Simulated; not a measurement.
The starting structures come from a database of crystals and need not be the phases stable at ambient conditions.

## NiCl$_{2}$: ordering temperature by several functionals

Input:

```cif
data_Cl2Ni
_chemical_formula_sum 'Ni1 Cl2'
_space_group_name_H-M_alt 'P 1'
_space_group_IT_number 1
_cell_length_a 6.05920
_cell_length_b 6.05920
_cell_length_c 6.05920
_cell_angle_alpha 33.115
_cell_angle_beta 33.115
_cell_angle_gamma 33.115
loop_
_space_group_symop_operation_xyz
  'x, y, z'
loop_
_atom_site_label
_atom_site_type_symbol
_atom_site_fract_x
_atom_site_fract_y
_atom_site_fract_z
_atom_site_occupancy
Ni1 Ni 0.00000 0.00000 0.00000 1
Cl1 Cl 0.25706 0.25706 0.25706 1
Cl2 Cl 0.74294 0.74294 0.74294 1
```

The cell was relaxed by PBE-D3(BJ), with U where the level has one.

All runs by the program (plane waves, PAW, no spin-orbit coupling). Each level starts from the same collinear signs and may move once to an order that its couplings favour. T is the Tyablikov value of a classical Heisenberg model on couplings at constrained moments; it is listed only where its value is settled and the order reached is stable and of the measured type (ferro-, ferri- or compensated antiferromagnetic; the pattern itself was not checked), and not for crystals whose measured order is non-collinear or of long period. A U of 3.0 eV on halides and chalcogenides is a pick. PBE+U ran with a harder PAW set at 920 eV and the other levels with the default set at 420 eV, so its cost is not that of the U alone.

```csv
level,"largest site moment (μB, in a sphere of 0.41 times the shortest bond)",state reached,T (K),rough cost of the first couplings against PBE (one kind of shared host)
LDA,1.40,"antiferromagnetic (compensated), doubled cell, with a gap",not comparable,within a factor of 2
PBE,1.47,"antiferromagnetic (compensated), doubled cell, with a gap",not comparable,1
PBE+U (Ni 3.0 eV),1.57,"ferromagnetic, with a gap; not the lowest state, as its couplings favour antiferromagnetic stacking of the layers",not comparable,about 3 times
PBEsol,1.44,"antiferromagnetic (compensated), doubled cell, with a gap",not comparable,within a factor of 2
```

LDA, PBE and PBEsol reach a stable antiferromagnetic order, but no settled Tyablikov temperature. The measured Néel temperature is 52 K (Michael McGuire, Crystals (2017), arXiv:1704.08225). No level reached a stable order of the measured type with a settled temperature, so none can be set against it.

The program is a code for electronic structure.
